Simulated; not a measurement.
Q: CdS (zinc blende, space group No. 216) is relaxed with the unnamed program at the LDA level (PAW). What lattice parameters of the conventional cell result?

A: a = 5.757 Å.

Q: Is it a metal or does it have a gap at this level?

A: A gap of 0.95 eV, direct.

Measured, for comparison: gap (eV) 2.48 [0 K or low temperature; 4 K; as given in arXiv:1206.3780] against 0.95 (no spin–orbit coupling); a (Å) 5.832 [room temperature; as given in arXiv:1206.3780] against 5.757. The calculation is for a static lattice.

Space group F-43m (zinc blende). Symmetry was held in the LDA relaxation; phonons on a q-mesh show no instability. Spin–orbit coupling is left out wherever it is not named.

Potentials: the later of the program's two PAW sets.
